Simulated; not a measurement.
# BSiCl (singlet): PBE, r2SCAN, PBE0, B3LYP, wB97M-V, B2PLYP, RPA-PBE over vertical spin and charge gaps, cc-pVTZ

Aim: run BSiCl (singlet) with these functionals over vertical spin and charge gaps, and hold them against the top wave-function level at the same points.

Program: an electronic-structure code, Gaussian basis. Level of theory: cc-pVTZ, all electrons in the functionals, frozen cores in the correlation of double hybrids and RPA. These are calculated values, not measurements.

To be run: PBE, r2SCAN, PBE0, B3LYP, wB97M-V, B2PLYP, RPA-PBE, at charge 0, singlet; charge 1, doublet.

3 further runs of the same task are left out: 3 set aside as unsound or not needed.

## 1. What is computed

The geometry is a PBE0/def2-TZVP stationary point (not a proven minimum).

3 atoms, charge 0, spin multiplicity 1.

Atoms are counted from 1 here; the program's logs count them from 0.

Bond lengths: Cl1–B2 1.685 Å, B2–Si3 1.896 Å. Angles: Cl1–B2–Si3 180.0°.

No dispersion term is added; wB97M-V holds VV10 nonlocal correlation. B3LYP takes the VWN-RPA correlation.

The geometry shown and the zero of energy belong to the point charge 0, singlet. The yardstick, UCCSD(T), and other wave-function levels (R restricted, U unrestricted, valence and pair active spaces) come from earlier runs.

## 2. PBE, charge 0, singlet

Input file in.yaml:

```yaml
crystal:
  periodic: [false, false, false]
  atoms:
    - {symbol: Cl, position_ang: [0.000000, 0.000000, 1.755629]}
    - {symbol: B, position_ang: [0.000000, 0.000000, 0.070266]}
    - {symbol: Si, position_ang: [0.000000, 0.000000, -1.825895]}
basis:
  gaussian: {orbitals: cc-pVTZ}
magnetization: {spin_polarized: true, initial_magnetization: 0}
hamiltonian: {xc: {name: PBE}}
output: {orbitals: {seedname: orbitals}}
```

Command:

```bash
dft run in.yaml --threads 1 --pin off --events-out ev --progress --plain --max-ram 2816MiB --backend cpu
```

What it wrote:

```text
Functional definition: PBE
  name "PBE"
  cite "Perdew, Burke & Ernzerhof, Phys. Rev. Lett. 77, 3865 (1996) doi:10.1103/PhysRevLett.77.3865"
  parent pbe
  parameter kappa = 0.804
  parameter beta = 0.06672455060314922
  exchange = pbe_x(kappa = kappa, mu = beta*pi^2/3)
  correlation = pbe_c(beta = beta)
760 factors; their error is unknown
mean field evaluation 1: about -21061.2255 eV, gradient 2.2e1 eV
mean field evaluation 2: about -21051.7817 eV, gradient 4.0e1 eV
mean field evaluation 4: about -21063.6556 eV, gradient 8.6e0 eV
mean field evaluation 8: about -21064.2928 eV, gradient 2.0e0 eV
mean field evaluation 16: about -21064.2893 eV, gradient 5.1e-4 eV
mean field evaluation 32: about -21063.6777 eV, gradient 8.5e0 eV
mean field evaluation 64: about -21064.2921 eV, gradient 8.0e-2 eV
mean field evaluation 96: about -21064.9709 eV, gradient 1.5e-5 eV
mean field -21064.97091358 eV, -774.1234027241 hartree, gradient 1.1e-5 eV, S^2 1.008020; 9 other end points of the search recorded, 0 dependent functions left out
reference -21064.97094190 eV, -774.1234037645 hartree; 18, 18 occupied and 80, 80 virtual orbitals, 760 factors
Total energy: -21064.97094190 eV, -774.1234037645 hartree
```

It took 16 s on 1 thread of AMD EPYC 7R13, shared host.

From the report: ⟨S²⟩ of the determinant 1.008 (pure singlet: 0.00). The determinant is far from a pure spin state, so its energy mixes those of several spin states (harmless only where they are near-degenerate, as at dissociation).

## 3. PBE, charge 1, doublet

Changes to in.yaml since step 2:

```diff
@@ -8,3 +8,4 @@
   gaussian: {orbitals: cc-pVTZ}
-magnetization: {spin_polarized: true, initial_magnetization: 0}
+total_charge: 1
+magnetization: {spin_polarized: true, initial_magnetization: 1}
 hamiltonian: {xc: {name: PBE}}
```

Command:

```bash
dft run in.yaml --threads 2 --pin off --events-out ev --progress --plain --max-ram 16896MiB --backend cuda --devices 0, --max-vram 18GiB
```

What it wrote:

```text
Functional definition: PBE
  name "PBE"
  cite "Perdew, Burke & Ernzerhof, Phys. Rev. Lett. 77, 3865 (1996) doi:10.1103/PhysRevLett.77.3865"
  parent pbe
  parameter kappa = 0.804
  parameter beta = 0.06672455060314922
  exchange = pbe_x(kappa = kappa, mu = beta*pi^2/3)
  correlation = pbe_c(beta = beta)
760 factors; their error is unknown
mean field evaluation 1: about -21051.5807 eV, gradient 2.8e1 eV
mean field evaluation 2: about -20974.2224 eV, gradient 8.8e1 eV
mean field evaluation 4: about -21055.7956 eV, gradient 1.4e1 eV
mean field evaluation 8: about -21056.8122 eV, gradient 4.1e-2 eV
mean field evaluation 16: about -21056.7778 eV, gradient 3.7e-5 eV
mean field evaluation 32: about -21056.7778 eV, gradient 5.2e-6 eV
mean field evaluation 64: about -21054.6458 eV, gradient 8.0e-1 eV
mean field -21056.77778296 eV, -773.8223107270 hartree, gradient 1.4e-5 eV, S^2 0.754590; 10 other end points of the search recorded, 0 dependent functions left out
reference -21056.77781440 eV, -773.8223118827 hartree; 18, 17 occupied and 80, 81 virtual orbitals, 760 factors
Total energy: -21056.77781440 eV, -773.8223118827 hartree
```

It took 3.6 s on 1 × H100 (card shared with other runs) with 2 threads of AMD EPYC 7R13, shared host; peak host memory 0.79 GiB.

From the report: ⟨S²⟩ of the determinant 0.755 (pure doublet: 0.75).

From charge 0, singlet: +188.9 kcal/mol.

## 4. r2SCAN, charge 0, singlet

Input file in.yaml:

```yaml
crystal:
  periodic: [false, false, false]
  atoms:
    - {symbol: Cl, position_ang: [0.000000, 0.000000, 1.755629]}
    - {symbol: B, position_ang: [0.000000, 0.000000, 0.070266]}
    - {symbol: Si, position_ang: [0.000000, 0.000000, -1.825895]}
basis:
  gaussian: {orbitals: cc-pVTZ}
magnetization: {spin_polarized: true, initial_magnetization: 0}
hamiltonian: {xc: {name: r2SCAN}}
output: {forces: true}
```

Command:

```bash
dft run in.yaml --threads 1 --pin off --events-out ev --progress --plain --max-ram 2816MiB --backend cpu
```

What it wrote, cut to the lines that bear on the results:

```text
Functional definition: r2SCAN
  name "r2SCAN"
  cite "Furness, Kaplan, Ning, Perdew & Sun, J. Phys. Chem. Lett. 11, 8208 (2020) doi:10.1021/acs.jpclett.0c02405"
  cite "Furness, Kaplan, Ning, Perdew & Sun, J. Phys. Chem. Lett. 11, 9248 (2020) doi:10.1021/acs.jpclett.0c03077"
  parent r2scan
[...]
760 factors; their error is unknown
[...]
mean field -21073.20585045 eV, -774.4260310719 hartree, gradient 1.8e-5 eV, S^2 1.016604; 9 other end points of the search recorded, 0 dependent functions left out
[...]
reference -21073.20586053 eV, -774.4260314424 hartree; 18, 18 occupied and 80, 80 virtual orbitals, 760 factors
Total energy: -21073.20586053 eV, -774.4260314424 hartree
Atom 0 at     0.000000     0.000000     1.755629 Å, force     0.000000     0.000000     0.292572 eV/Å
Atom 1 at     0.000000     0.000000     0.070266 Å, force    -0.000000    -0.000000    -0.318471 eV/Å
Atom 2 at     0.000000     0.000000    -1.825895 Å, force     0.000000     0.000000     0.025899 eV/Å
Dipole moment:     0.000000     0.000000     0.261258 e Å
```

It took 40 s on 1 thread of AMD EPYC 7R13, shared host; peak memory 0.28 GiB.

From the report: ⟨S²⟩ of the determinant 1.017 (pure singlet: 0.00). The determinant is far from a pure spin state, so its energy mixes those of several spin states (harmless only where they are near-degenerate, as at dissociation).

## 5. r2SCAN, charge 1, doublet

Changes to in.yaml since step 4:

```diff
@@ -8,4 +8,4 @@
   gaussian: {orbitals: cc-pVTZ}
-magnetization: {spin_polarized: true, initial_magnetization: 0}
+total_charge: 1
+magnetization: {spin_polarized: true, initial_magnetization: 1}
 hamiltonian: {xc: {name: r2SCAN}}
-output: {forces: true}
```

Command:

```bash
dft run in.yaml --threads 2 --pin off --events-out ev --progress --plain --max-ram 16896MiB --backend cuda --devices 0, --max-vram 18GiB
```

What it wrote, cut to the lines that bear on the results:

```text
Functional definition: r2SCAN
  name "r2SCAN"
  cite "Furness, Kaplan, Ning, Perdew & Sun, J. Phys. Chem. Lett. 11, 8208 (2020) doi:10.1021/acs.jpclett.0c02405"
  cite "Furness, Kaplan, Ning, Perdew & Sun, J. Phys. Chem. Lett. 11, 9248 (2020) doi:10.1021/acs.jpclett.0c03077"
  parent r2scan
[...]
760 factors; their error is unknown
[...]
mean field -21064.79268508 eV, -774.1168529474 hartree, gradient 9.6e-6 eV, S^2 0.885687; 8 other end points of the search recorded, 0 dependent functions left out
reference -21064.79269582 eV, -774.1168533421 hartree; 18, 17 occupied and 80, 81 virtual orbitals, 760 factors
Total energy: -21064.79269582 eV, -774.1168533421 hartree
```

Run time: 5.5 s. Hardware: 1 × H100 (card shared with other runs) with 2 threads of AMD EPYC 7R13, shared host; peak host memory 0.82 GiB.

From the report: ⟨S²⟩ of the determinant 0.886 (pure doublet: 0.75).

From charge 0, singlet: +194.0 kcal/mol.

## 6. PBE0, charge 0, singlet

Changes to in.yaml since step 5:

```diff
@@ -8,4 +8,4 @@
   gaussian: {orbitals: cc-pVTZ}
-total_charge: 1
-magnetization: {spin_polarized: true, initial_magnetization: 1}
-hamiltonian: {xc: {name: r2SCAN}}
+magnetization: {spin_polarized: true, initial_magnetization: 0}
+hamiltonian: {xc: {name: PBE0}}
+output: {forces: true, orbitals: {seedname: orbitals}}
```

Command:

```bash
dft run in.yaml --threads 1 --pin off --events-out ev --progress --plain --max-ram 2816MiB --backend cpu
```

What it wrote, cut to the lines that bear on the results:

```text
Functional definition: PBE0
  name "PBE0"
  cite "Adamo & Barone, J. Chem. Phys. 110, 6158 (1999) doi:10.1063/1.478522"
  cite "Perdew, Burke & Ernzerhof, Phys. Rev. Lett. 77, 3865 (1996) doi:10.1103/PhysRevLett.77.3865"
  parent pbe
[...]
795 factors; their error is unknown
[...]
mean field -21066.72994499 eV, -774.1880459361 hartree, gradient 2.3e-5 eV, S^2 1.009762; 5 other end points of the search recorded, 0 dependent functions left out
[...]
reference -21066.72996623 eV, -774.1880467166 hartree; 18, 18 occupied and 80, 80 virtual orbitals, 795 factors
Total energy: -21066.72996623 eV, -774.1880467166 hartree
Atom 0 at     0.000000     0.000000     1.755629 Å, force     0.000000    -0.000000     0.191966 eV/Å
Atom 1 at     0.000000     0.000000     0.070266 Å, force    -0.000000     0.000000    -0.342230 eV/Å
Atom 2 at     0.000000     0.000000    -1.825895 Å, force    -0.000000     0.000000     0.150264 eV/Å
Dipole moment:     0.000000     0.000000     0.234955 e Å
```

Wall time 17 s (1 thread of AMD EPYC 7R13, shared host); peak memory 0.3 GiB.

From the report: ⟨S²⟩ of the determinant 1.010 (pure singlet: 0.00). The determinant is far from a pure spin state, so its energy mixes those of several spin states (harmless only where they are near-degenerate, as at dissociation).

## 7. PBE0, charge 1, doublet

Changes to in.yaml since step 6:

```diff
@@ -8,4 +8,5 @@
   gaussian: {orbitals: cc-pVTZ}
-magnetization: {spin_polarized: true, initial_magnetization: 0}
+total_charge: 1
+magnetization: {spin_polarized: true, initial_magnetization: 1}
 hamiltonian: {xc: {name: PBE0}}
-output: {forces: true, orbitals: {seedname: orbitals}}
+output: {orbitals: {seedname: orbitals}}
```

Command:

```bash
dft run in.yaml --threads 2 --pin off --events-out ev --progress --plain --max-ram 16896MiB --backend cuda --devices 0, --max-vram 18GiB
```

What it wrote:

```text
Functional definition: PBE0
  name "PBE0"
  cite "Adamo & Barone, J. Chem. Phys. 110, 6158 (1999) doi:10.1063/1.478522"
  cite "Perdew, Burke & Ernzerhof, Phys. Rev. Lett. 77, 3865 (1996) doi:10.1103/PhysRevLett.77.3865"
  parent pbe
  parameter a = 0.25
  parameter kappa = 0.804
  parameter beta = 0.06672455060314922
  exchange = (1 - a)*pbe_x(kappa = kappa, mu = beta*pi^2/3) + a*exact_x
  correlation = pbe_c(beta = beta)
795 factors; their error is unknown
mean field evaluation 1: about -21054.8361 eV, gradient 2.3e1 eV
mean field evaluation 2: about -21052.0706 eV, gradient 3.0e1 eV
mean field evaluation 4: about -21058.2758 eV, gradient 4.4e0 eV
mean field evaluation 8: about -21058.3870 eV, gradient 4.2e-2 eV
mean field evaluation 16: about -21058.4940 eV, gradient 3.5e-5 eV
mean field -21058.49403374 eV, -773.8853817801 hartree, gradient 1.0e-5 eV, S^2 0.755392; 1 other end points of the search recorded, 0 dependent functions left out
reference -21058.49405738 eV, -773.8853826489 hartree; 18, 17 occupied and 80, 81 virtual orbitals, 795 factors
Total energy: -21058.49405738 eV, -773.8853826489 hartree
```

It took 2.7 s on 1 × H100 (card shared with other runs) with 2 threads of AMD EPYC 7R13, shared host; peak host memory 0.81 GiB.

From the report: ⟨S²⟩ of the determinant 0.755 (pure doublet: 0.75).

From charge 0, singlet: +189.9 kcal/mol.

## 8. B3LYP, charge 0, singlet

Changes to in.yaml since step 7:

```diff
@@ -8,5 +8,3 @@
   gaussian: {orbitals: cc-pVTZ}
-total_charge: 1
-magnetization: {spin_polarized: true, initial_magnetization: 1}
-hamiltonian: {xc: {name: PBE0}}
-output: {orbitals: {seedname: orbitals}}
+magnetization: {spin_polarized: true, initial_magnetization: 0}
+hamiltonian: {xc: {name: B3LYP}}
```

Command:

```bash
dft run in.yaml --threads 1 --pin off --events-out ev --progress --plain --max-ram 2816MiB --backend cpu
```

What it wrote, cut to the lines that bear on the results:

```text
Functional definition: B3LYP
  name "B3LYP"
  cite "Stephens, Devlin, Chabalowski & Frisch, J. Phys. Chem. 98, 11623 (1994) doi:10.1021/j100096a001"
  cite "Becke, Phys. Rev. A 38, 3098 (1988) doi:10.1103/PhysRevA.38.3098"
  cite "Lee, Yang & Parr, Phys. Rev. B 37, 785 (1988) doi:10.1103/PhysRevB.37.785"
  cite "Vosko, Wilk & Nusair, Can. J. Phys. 58, 1200 (1980) doi:10.1139/p80-159"
[...]
784 factors; their error is unknown
[...]
mean field -21076.09717196 eV, -774.5322851777 hartree, gradient 2.4e-5 eV, S^2 1.006647; 5 other end points of the search recorded, 0 dependent functions left out
reference -21076.09736803 eV, -774.5322923834 hartree; 18, 18 occupied and 80, 80 virtual orbitals, 784 factors
Total energy: -21076.09736803 eV, -774.5322923834 hartree
```

It took 11 s on 1 thread of AMD EPYC 7R13, shared host; peak memory 0.26 GiB.

From the report: ⟨S²⟩ of the determinant 1.007 (pure singlet: 0.00). The determinant is far from a pure spin state, so its energy mixes those of several spin states (harmless only where they are near-degenerate, as at dissociation).

## 9. B3LYP, charge 1, doublet

Changes to in.yaml since step 8:

```diff
@@ -8,3 +8,4 @@
   gaussian: {orbitals: cc-pVTZ}
-magnetization: {spin_polarized: true, initial_magnetization: 0}
+total_charge: 1
+magnetization: {spin_polarized: true, initial_magnetization: 1}
 hamiltonian: {xc: {name: B3LYP}}
```

Command:

```bash
dft run in.yaml --threads 2 --pin off --events-out ev --progress --plain --max-ram 16896MiB --backend cuda --devices 0, --max-vram 18GiB
```

What it wrote, cut to the lines that bear on the results:

```text
Functional definition: B3LYP
  name "B3LYP"
  cite "Stephens, Devlin, Chabalowski & Frisch, J. Phys. Chem. 98, 11623 (1994) doi:10.1021/j100096a001"
  cite "Becke, Phys. Rev. A 38, 3098 (1988) doi:10.1103/PhysRevA.38.3098"
  cite "Lee, Yang & Parr, Phys. Rev. B 37, 785 (1988) doi:10.1103/PhysRevB.37.785"
  cite "Vosko, Wilk & Nusair, Can. J. Phys. 58, 1200 (1980) doi:10.1139/p80-159"
[...]
784 factors; their error is unknown
[...]
mean field -21067.95579064 eV, -774.2330949328 hartree, gradient 1.7e-5 eV, S^2 0.753596; 2 other end points of the search recorded, 0 dependent functions left out
reference -21067.95599663 eV, -774.2331025029 hartree; 18, 17 occupied and 80, 81 virtual orbitals, 784 factors
Total energy: -21067.95599663 eV, -774.2331025029 hartree
```

It took 3 s on 1 × H100 (card shared with other runs) with 2 threads of AMD EPYC 7R13, shared host; peak host memory 0.81 GiB.

From the report: ⟨S²⟩ of the determinant 0.754 (pure doublet: 0.75).

From charge 0, singlet: +187.7 kcal/mol.

## 10. wB97M-V, charge 0, singlet

Changes to in.yaml since step 9:

```diff
@@ -8,4 +8,4 @@
   gaussian: {orbitals: cc-pVTZ}
-total_charge: 1
-magnetization: {spin_polarized: true, initial_magnetization: 1}
-hamiltonian: {xc: {name: B3LYP}}
+magnetization: {spin_polarized: true, initial_magnetization: 0}
+hamiltonian: {xc: {name: wB97M-V}}
+output: {forces: true, orbitals: {seedname: orbitals}}
```

Command:

```bash
dft run in.yaml --threads 1 --pin off --events-out ev --progress --plain --max-ram 2816MiB --backend cpu
```

What it wrote, cut to the lines that bear on the results:

```text
Functional definition: wB97M-V
  name "wB97M-V"
  cite "Mardirossian & Head-Gordon, J. Chem. Phys. 144, 214110 (2016) doi:10.1063/1.4952647"
  cite "Becke, J. Chem. Phys. 107, 8554 (1997) doi:10.1063/1.475007"
  cite "Vydrov & Van Voorhis, J. Chem. Phys. 133, 244103 (2010) doi:10.1063/1.3521275"
  # Of w^i u^j: cxij and so on, Table III.
[...]
  gx(w, u) = 1 - cx + cx01*u + cx10*w
  gss(w, u) = css00 + css04*u^4 + css10*w + css20*w^2 + css43*w^4*u^3
  gos(w, u) = cos00 + cos10*w + (cos20 + cos21*u)*w^2 + (cos60 + cos61*u)*w^6
[...]
      + integral(e_c_pw_mod_opposite_spin*gos(b97_w_opposite, b97_u_opposite)) + vv10(b, c)
772 factors; their error is unknown
131 factors; integrals over basis functions are off by at most 1.3e-4 eV
[...]
mean field -21073.61580058 eV, -774.4410964614 hartree, gradient 2.5e-5 eV, S^2 1.002462; 5 other end points of the search recorded, 0 dependent functions left out
[...]
reference -21073.61583157 eV, -774.4410976005 hartree; 18, 18 occupied and 80, 80 virtual orbitals, 772 factors
Total energy: -21073.61583157 eV, -774.4410976005 hartree
Atom 0 at     0.000000     0.000000     1.755629 Å, force     0.000000     0.000000     0.254788 eV/Å
Atom 1 at     0.000000     0.000000     0.070266 Å, force    -0.000000    -0.000000    -0.552752 eV/Å
Atom 2 at     0.000000     0.000000    -1.825895 Å, force     0.000000     0.000000     0.297964 eV/Å
Dipole moment:     0.000000     0.000000     0.204064 e Å
```

It took 31 s on 1 thread of AMD EPYC 7R13, shared host; peak memory 0.35 GiB.

From the report: ⟨S²⟩ of the determinant 1.002 (pure singlet: 0.00). The determinant is far from a pure spin state, so its energy mixes those of several spin states (harmless only where they are near-degenerate, as at dissociation).

## 11. wB97M-V, charge 1, doublet

Changes to in.yaml since step 10:

```diff
@@ -8,4 +8,5 @@
   gaussian: {orbitals: cc-pVTZ}
-magnetization: {spin_polarized: true, initial_magnetization: 0}
+total_charge: 1
+magnetization: {spin_polarized: true, initial_magnetization: 1}
 hamiltonian: {xc: {name: wB97M-V}}
-output: {forces: true, orbitals: {seedname: orbitals}}
+output: {orbitals: {seedname: orbitals}}
```

Command:

```bash
dft run in.yaml --threads 2 --pin off --events-out ev --progress --plain --max-ram 16896MiB --backend cuda --devices 0, --max-vram 18GiB
```

What it wrote, cut to the lines that bear on the results:

```text
Functional definition: wB97M-V
  name "wB97M-V"
  cite "Mardirossian & Head-Gordon, J. Chem. Phys. 144, 214110 (2016) doi:10.1063/1.4952647"
  cite "Becke, J. Chem. Phys. 107, 8554 (1997) doi:10.1063/1.475007"
  cite "Vydrov & Van Voorhis, J. Chem. Phys. 133, 244103 (2010) doi:10.1063/1.3521275"
  # Of w^i u^j: cxij and so on, Table III.
[...]
  gx(w, u) = 1 - cx + cx01*u + cx10*w
  gss(w, u) = css00 + css04*u^4 + css10*w + css20*w^2 + css43*w^4*u^3
  gos(w, u) = cos00 + cos10*w + (cos20 + cos21*u)*w^2 + (cos60 + cos61*u)*w^6
[...]
      + integral(e_c_pw_mod_opposite_spin*gos(b97_w_opposite, b97_u_opposite)) + vv10(b, c)
772 factors; their error is unknown
131 factors; integrals over basis functions are off by at most 1.3e-4 eV
[...]
mean field -21065.76195178 eV, -774.1524728416 hartree, gradient 4.3e-5 eV, S^2 0.751974; 1 other end points of the search recorded, 0 dependent functions left out
reference -21065.76198651 eV, -774.1524741180 hartree; 18, 17 occupied and 80, 81 virtual orbitals, 772 factors
Total energy: -21065.76198651 eV, -774.1524741180 hartree
```

Wall time 3.6 s (1 × H100 (card shared with other runs) with 2 threads of AMD EPYC 7R13, shared host); peak host memory 0.88 GiB.

From the report: ⟨S²⟩ of the determinant 0.752 (pure doublet: 0.75).

From charge 0, singlet: +181.1 kcal/mol.

## 12. B2PLYP, charge 0, singlet

Input file in.yaml:

```yaml
crystal:
  periodic: [false, false, false]
  atoms:
    - {symbol: Cl, position_ang: [0.000000, 0.000000, 1.755629]}
    - {symbol: B, position_ang: [0.000000, 0.000000, 0.070266]}
    - {symbol: Si, position_ang: [0.000000, 0.000000, -1.825895]}
basis:
  gaussian: {orbitals: cc-pVTZ}
magnetization: {spin_polarized: true, initial_magnetization: 0}
hamiltonian: {xc: {name: B2PLYP}}
correlation: {electrons: outside_noble_gas}
```

Command:

```bash
dft run in.yaml --threads 1 --pin off --events-out ev --progress --plain --max-ram 2816MiB --backend cpu
```

What it wrote, cut to the lines that bear on the results:

```text
Functional definition: B2PLYP
  name "B2PLYP"
  cite "Grimme, J. Chem. Phys. 124, 034108 (2006) doi:10.1063/1.2148954"
  cite "Becke, Phys. Rev. A 38, 3098 (1988) doi:10.1103/PhysRevA.38.3098"
  cite "Lee, Yang & Parr, Phys. Rev. B 37, 785 (1988) doi:10.1103/PhysRevB.37.785"
[...]
589 factors; integrals over basis functions are off by at most 1.3e-3 eV
[...]
mean field -21064.43913013 eV, -774.1038600425 hartree, gradient 3.0e-6 eV, S^2 1.011074; 4 other end points of the search recorded, 0 dependent functions left out
11 core orbitals not correlated: weight in the atoms' cores, before any rotation towards them, 1.000 or more for the frozen orbitals, at most 0.000 for the correlated occupied ones
reference -21064.43925517 eV, -774.1038646378 hartree; 7, 7 occupied and 80, 80 virtual orbitals, 589 factors
second order -11.70590240 eV of doubles, -0.00000000 eV of singles
Total energy: -21067.59984882 eV, -774.2200143121 hartree
```

It took 15 s on 1 thread of AMD EPYC 7R13, shared host.

From the report: ⟨S²⟩ of the determinant 1.011 (pure singlet: 0.00). The determinant is far from a pure spin state, so its energy mixes those of several spin states (harmless only where they are near-degenerate, as at dissociation).

(Part 1 of 2 ends here.)
